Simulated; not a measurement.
# BNH (quartet): one geometry, many settings at distance B1–H3 = 1.653 Å, part 2 of 2

Gaussian basis; the settings change from run to run. The steps go on from the part before.

**7. CCSDT(Q)/B/cc-pVDZ**

in.yaml

```yaml
crystal:
  periodic: [false, false, false]
  atoms:
    - {symbol: B, position_ang: [0.000000, -0.199080, 0.762352]}
    - {symbol: N, position_ang: [0.000000, 0.073573, -0.715637]}
    - {symbol: H, position_ang: [0.000000, 1.112913, 1.767878]}
basis:
  gaussian: {orbitals: cc-pVDZ}
magnetization: {spin_polarized: true, initial_magnetization: 3}
hamiltonian: {xc: {name: PBE0}}
correlation: {method: ccsdt_q_b, electrons: outside_noble_gas}
scf: {lower_state_search: off}
```

On the command line:

```sh
$ dft run in.yaml --threads 1 --pin off --events-out ev --progress --plain --max-ram 2393MiB
```

The log of the run:

```text
Functional definition: PBE0
  name "PBE0"
  cite "Adamo & Barone, J. Chem. Phys. 110, 6158 (1999) doi:10.1063/1.478522"
  cite "Perdew, Burke & Ernzerhof, Phys. Rev. Lett. 77, 3865 (1996) doi:10.1103/PhysRevLett.77.3865"
  parent pbe
  parameter a = 0.25
  parameter kappa = 0.804
  parameter beta = 0.06672455060314922
  exchange = (1 - a)*pbe_x(kappa = kappa, mu = beta*pi^2/3) + a*exact_x
  correlation = pbe_c(beta = beta)
these checks for a lower state are left out or cut short: stability, starts, cluster_reference, orbital_swaps, neighbouring_geometries, increment
598 factors; integrals over basis functions are off by at most 1.3e-7 eV
mean field evaluation 1: about -2172.0499 eV, gradient 9.8e0 eV
mean field evaluation 2: about -2172.0481 eV, gradient 9.8e0 eV
mean field evaluation 4: about -2172.6335 eV, gradient 1.9e0 eV
mean field evaluation 8: about -2172.6737 eV, gradient 1.1e-1 eV
mean field evaluation 16: about -2172.6748 eV, gradient 1.3e-4 eV
mean field -2172.67479505 eV, -79.8443260263 hartree, gradient 6.8e-6 eV, S^2 3.761893; 0 other end points of the search recorded, 0 dependent functions left out
2 core orbitals not correlated: weight in the atoms' cores, before any rotation towards them, 1.000 or more for the frozen orbitals, at most 0.000 for the correlated occupied ones
reference -2163.91232354 eV, -79.5223111378 hartree; 6, 3 occupied and 25, 28 virtual orbitals, 598 factors
second order -4.49731103 eV of doubles, -0.19567385 eV of singles
cycle   1  -5.11773927 eV  change   -4.3e-1 eV  update   7.2e-2
cycle   2  -5.37806692 eV  change   -2.6e-1 eV  update   3.6e-2
cycle   3  -5.55661923 eV  change   -1.8e-1 eV  update   2.0e-2
cycle   4  -5.56035781 eV  change   -3.7e-3 eV  update   8.8e-3
cycle   5  -5.56129059 eV  change   -9.3e-4 eV  update   5.8e-3
cycle   6  -5.56563700 eV  change   -4.3e-3 eV  update   3.1e-3
cycle   7  -5.56647108 eV  change   -8.3e-4 eV  update   2.2e-3
cycle   8  -5.56661982 eV  change   -1.5e-4 eV  update   1.6e-3
cycle   9  -5.56759746 eV  change   -9.8e-4 eV  update   1.0e-3
cycle  10  -5.56711912 eV  change    4.8e-4 eV  update   6.6e-4
cycle  11  -5.56736902 eV  change   -2.5e-4 eV  update   4.4e-4
cycle  12  -5.56742926 eV  change   -6.0e-5 eV  update   2.4e-4
cycle  13  -5.56743826 eV  change   -9.0e-6 eV  update   1.3e-4
cycle  14  -5.56751587 eV  change   -7.8e-5 eV  update   7.6e-5
cycle  15  -5.56753297 eV  change   -1.7e-5 eV  update   4.2e-5
cycle  16  -5.56752277 eV  change    1.0e-5 eV  update   2.9e-5
cycle  17  -5.56751185 eV  change    1.1e-5 eV  update   1.3e-5
cycle  18  -5.56750747 eV  change    4.4e-6 eV  update   7.2e-6
cycle  19  -5.56750615 eV  change    1.3e-6 eV  update   4.2e-6
cycle  20  -5.56750761 eV  change   -1.5e-6 eV  update   2.2e-6
cycle  21  -5.56750769 eV  change   -7.9e-8 eV  update   1.2e-6
cycle  22  -5.56750720 eV  change    4.8e-7 eV  update   6.9e-7
perturbative correction -0.00988138 eV, -0.0003631342 hartree
Total energy: -2169.48971213 eV, -79.7272763878 hartree
Checks for a lower state left out: stability, starts, cluster_reference, orbital_swaps, neighbouring_geometries, increment
```

It took 9.5 s on 1 thread of Arm Neoverse V1, shared host.

From the report: ⟨S²⟩ of the determinant 3.762 (pure quartet: 3.75); correlation -5.5774 eV; T1 0.011; largest double amplitude 0.09. The orbitals are Kohn-Sham ones, so correlation energy and T1 don't compare with those on Hartree-Fock orbitals.

**8. CASCI(7,5)/cc-pVDZ**

in.yaml

```yaml
crystal:
  periodic: [false, false, false]
  atoms:
    - {symbol: B, position_ang: [0.000000, -0.199080, 0.762352]}
    - {symbol: N, position_ang: [0.000000, 0.073573, -0.715637]}
    - {symbol: H, position_ang: [0.000000, 1.112913, 1.767878]}
basis:
  gaussian: {orbitals: cc-pVDZ}
magnetization: {spin_polarized: false, initial_magnetization: 3}
correlation: {active_space: {window: {electrons: 7, orbitals: 5}, fixed_orbitals: true}}
output: {forces: true}
```

Same command.

The log of the run:

```text
Functional definition: HF
  name "HF"
  cite "Fock, Z. Phys. 61, 126 (1930) doi:10.1007/BF01340294"
  parent pbe
  exchange = exact_x
  correlation = 0
313 factors; integrals over basis functions are off by at most 1.1e-3 eV
mean field evaluation 1: about -2162.2578 eV, gradient 9.9e0 eV
mean field evaluation 2: about -2162.2593 eV, gradient 9.9e0 eV
mean field evaluation 4: about -2163.8329 eV, gradient 2.4e0 eV
mean field evaluation 8: about -2164.0121 eV, gradient 2.2e-1 eV
mean field evaluation 16: about -2157.8154 eV, gradient 2.6e1 eV
mean field evaluation 32: about -2159.1274 eV, gradient 2.0e1 eV
mean field -2164.01441200 eV, -79.5260628192 hartree, gradient 2.6e-6 eV, S^2 3.750000; 3 other end points of the search recorded, 0 dependent functions left out
reference -2164.01441200 eV, -79.5260628192 hartree; 8, 5 occupied and 25, 28 virtual orbitals, 313 factors
state -2164.01545014 eV, -79.5261009701 hartree
the calculation of the forces begins
Total energy: -2164.01545014 eV, -79.5261009701 hartree
Atom 0 at     0.000000    -0.199080     0.762352 Å, force     0.000000     3.211174     2.005257 eV/Å
Atom 1 at     0.000000     0.073573    -0.715637 Å, force    -0.000000    -0.040139     0.479486 eV/Å
Atom 2 at     0.000000     1.112913     1.767878 Å, force     0.000000    -3.171035    -2.484744 eV/Å
Dipole moment:    -0.000000    -0.159906     0.068698 e Å
```

Wall time 0.27 s (1 thread of Arm Neoverse V1, shared host).

From the report: 6 determinants; active occupations 2.00, 2.00, 1.00, 1.00, 1.00.

**9. CISD/cc-pVDZ**

in.yaml

```yaml
crystal:
  periodic: [false, false, false]
  atoms:
    - {symbol: B, position_ang: [0.000000, -0.199080, 0.762352]}
    - {symbol: N, position_ang: [0.000000, 0.073573, -0.715637]}
    - {symbol: H, position_ang: [0.000000, 1.112913, 1.767878]}
basis:
  gaussian: {orbitals: cc-pVDZ, point_charges: [{charge: -0.50, position_ang: [4.814, -0.722, -0.505]}]}
magnetization: {spin_polarized: false, initial_magnetization: 3}
correlation: {active_space: {ras: {orbitals: [3, 3, 25], electrons: 9, max_holes: 2, max_particles: 2}, fixed_orbitals: true}}
output: {forces: true}
```

Same command.

The log of the run:

```text
Functional definition: HF
  name "HF"
  cite "Fock, Z. Phys. 61, 126 (1930) doi:10.1007/BF01340294"
  parent pbe
  exchange = exact_x
  correlation = 0
313 factors; integrals over basis functions are off by at most 9.6e-4 eV
mean field evaluation 1: about -2162.3342 eV, gradient 1.0e1 eV
mean field evaluation 2: about -2162.3357 eV, gradient 1.0e1 eV
mean field evaluation 4: about -2163.8999 eV, gradient 2.3e0 eV
mean field evaluation 8: about -2164.0650 eV, gradient 2.0e-1 eV
mean field evaluation 16: about -2161.3067 eV, gradient 5.7e0 eV
mean field -2164.06691593 eV, -79.5279923032 hartree, gradient 2.1e-6 eV, S^2 3.750000; 1 other end points of the search recorded, 0 dependent functions left out
reference -2164.06691593 eV, -79.5279923032 hartree; 8, 5 occupied and 25, 28 virtual orbitals, 313 factors
state -2169.09349283 eV, -79.7127155971 hartree
the calculation of the forces begins
Total energy: -2169.09349283 eV, -79.7127155971 hartree
Atom 0 at     0.000000    -0.199080     0.762352 Å, force     0.061477     2.549942     2.094678 eV/Å
Atom 1 at     0.000000     0.073573    -0.715637 Å, force    -0.018978     0.119748     0.086645 eV/Å
Atom 2 at     0.000000     1.112913     1.767878 Å, force    -0.013746    -2.667992    -2.191849 eV/Å
Dipole moment:     0.045988    -0.140694     0.009978 e Å
```

Run time: 2.9 s. Hardware: 1 thread of Arm Neoverse V1, shared host.

From the report: 76,519 determinants.

**10. CCSDT(Q)/cc-pVDZ**

in.yaml

```yaml
crystal:
  periodic: [false, false, false]
  atoms:
    - {symbol: B, position_ang: [0.000000, -0.199080, 0.762352]}
    - {symbol: N, position_ang: [0.000000, 0.073573, -0.715637]}
    - {symbol: H, position_ang: [0.000000, 1.112913, 1.767878]}
basis:
  gaussian: {orbitals: cc-pVDZ}
magnetization: {spin_polarized: true, initial_magnetization: 3}
hamiltonian: {xc: {name: PBE0}}
correlation: {method: ccsdt_q, electrons: outside_noble_gas}
scf: {lower_state_search: light}
output: {forces: true}
```

Launched as before.

The log of the run:

```text
Functional definition: PBE0
  name "PBE0"
  cite "Adamo & Barone, J. Chem. Phys. 110, 6158 (1999) doi:10.1063/1.478522"
  cite "Perdew, Burke & Ernzerhof, Phys. Rev. Lett. 77, 3865 (1996) doi:10.1103/PhysRevLett.77.3865"
  parent pbe
  parameter a = 0.25
  parameter kappa = 0.804
  parameter beta = 0.06672455060314922
  exchange = (1 - a)*pbe_x(kappa = kappa, mu = beta*pi^2/3) + a*exact_x
  correlation = pbe_c(beta = beta)
598 factors; integrals over basis functions are off by at most 1.3e-7 eV
mean field evaluation 1: about -2172.0499 eV, gradient 9.8e0 eV
mean field evaluation 2: about -2172.0481 eV, gradient 9.8e0 eV
mean field evaluation 4: about -2172.6335 eV, gradient 1.9e0 eV
mean field evaluation 8: about -2172.6737 eV, gradient 1.1e-1 eV
mean field evaluation 16: about -2172.6748 eV, gradient 1.3e-4 eV
mean field -2172.67479505 eV, -79.8443260263 hartree, gradient 6.8e-6 eV, S^2 3.761893; 2 other end points of the search recorded, 0 dependent functions left out
2 core orbitals not correlated: weight in the atoms' cores, before any rotation towards them, 1.000 or more for the frozen orbitals, at most 0.000 for the correlated occupied ones
reference -2163.91232354 eV, -79.5223111378 hartree; 6, 3 occupied and 25, 28 virtual orbitals, 598 factors
second order -4.49731103 eV of doubles, -0.19567385 eV of singles
cycle   1  -5.11773926 eV  change   -4.3e-1 eV  update   7.2e-2
cycle   2  -5.37806691 eV  change   -2.6e-1 eV  update   3.6e-2
cycle   3  -5.55661924 eV  change   -1.8e-1 eV  update   2.0e-2
cycle   4  -5.56035780 eV  change   -3.7e-3 eV  update   8.8e-3
cycle   5  -5.56129060 eV  change   -9.3e-4 eV  update   5.8e-3
cycle   6  -5.56563704 eV  change   -4.3e-3 eV  update   3.1e-3
cycle   7  -5.56647103 eV  change   -8.3e-4 eV  update   2.2e-3
cycle   8  -5.56661987 eV  change   -1.5e-4 eV  update   1.6e-3
cycle   9  -5.56759739 eV  change   -9.8e-4 eV  update   1.0e-3
cycle  10  -5.56711906 eV  change    4.8e-4 eV  update   6.6e-4
cycle  11  -5.56736903 eV  change   -2.5e-4 eV  update   4.4e-4
cycle  12  -5.56742931 eV  change   -6.0e-5 eV  update   2.4e-4
cycle  13  -5.56743826 eV  change   -8.9e-6 eV  update   1.3e-4
cycle  14  -5.56751589 eV  change   -7.8e-5 eV  update   7.6e-5
cycle  15  -5.56753296 eV  change   -1.7e-5 eV  update   4.2e-5
cycle  16  -5.56752278 eV  change    1.0e-5 eV  update   2.9e-5
cycle  17  -5.56751183 eV  change    1.1e-5 eV  update   1.3e-5
cycle  18  -5.56750744 eV  change    4.4e-6 eV  update   7.2e-6
cycle  19  -5.56750613 eV  change    1.3e-6 eV  update   4.2e-6
cycle  20  -5.56750759 eV  change   -1.5e-6 eV  update   2.2e-6
cycle  21  -5.56750770 eV  change   -1.1e-7 eV  update   1.2e-6
cycle  22  -5.56750719 eV  change    5.1e-7 eV  update   6.9e-7
cycle  23  -5.56750725 eV  change   -6.2e-8 eV  update   3.9e-7
perturbative correction -0.00988139 eV, -0.0003631342 hartree
the calculation of the forces begins
Total energy: -2169.48971218 eV, -79.7272763898 hartree
Atom 0 at     0.000000    -0.199080     0.762352 Å, force    -0.000000     2.156544     1.996467 eV/Å
Atom 1 at     0.000000     0.073573    -0.715637 Å, force     0.000000     0.180854    -0.001670 eV/Å
Atom 2 at     0.000000     1.112913     1.767878 Å, force     0.000000    -2.337398    -1.994797 eV/Å
Dipole moment:    -0.000000    -0.117066     0.020138 e Å
```

Wall time 72 s (1 thread of Arm Neoverse V1, shared host); peak memory 0.75 GiB.

From the report: ⟨S²⟩ of the determinant 3.762 (pure quartet: 3.75); correlation -5.5774 eV; T1 0.011; largest double amplitude 0.09. The orbitals are Kohn-Sham ones, so correlation energy and T1 don't compare with those on Hartree-Fock orbitals.

**11. The runs in one table**

Where basis and cores are those of an earlier UCCSDT(Q)/cc-pVDZ run (-2169.5127 eV), and the state is the same kind, the miss against it is given.

```
                                level         correlated  functions  energy (eV)  from UCCSDT(Q) (meV)    time
   BCCD/aug-cc-pVDZ (on PBE orbitals)  outside noble gas         55   -2169.6278                         4.1 s
      CCSD/def2-SVP (on PBE orbitals)            valence         33   -2167.1668                        0.69 s
                  CCSD on UHF/cc-pVDZ  outside noble gas         33   -2169.3341                 178.7  0.81 s
                     CISD/aug-cc-pVDZ            valence         55   -2169.3741                          10 s
                  MP2 on ROHF/cc-pVDZ                all         33   -2168.4709                        0.27 s
CCSDT(Q)/B/cc-pVDZ (on PBE0 orbitals)  outside noble gas         33   -2169.4897                  23.0   9.5 s
                   CASCI(7,5)/cc-pVDZ                            33   -2164.0155                5497.3  0.27 s
 CISD/cc-pVDZ (beside a point charge)  outside noble gas         33   -2169.0935                         2.9 s
  CCSDT(Q)/cc-pVDZ (on PBE0 orbitals)  outside noble gas         33   -2169.4897                  23.0    72 s
```

**12. Results**

The summary covers parts 1 to 2.

| quantity | value |
| --- | --- |
| runs | 9 |
| quickest | MP2 on ROHF/cc-pVDZ, 0.27 s |
| slowest | CCSDT(Q)/cc-pVDZ (on PBE0 orbitals), 72 s |

In words: Total energies in different bases, with other cores or another treatment of relativity can't be set against each other. CCSDT(Q)/cc-pVDZ (on PBE0 orbitals) took 265 times as long as MP2 on ROHF/cc-pVDZ; the jobs differ in more than the method. Among the correlated runs with a miss given, it spans +23 to +179 meV. Hartree-Fock, CASSCF and CASCI lack dynamic correlation by design. Cores frozen from Kohn-Sham orbitals shift the total energy.
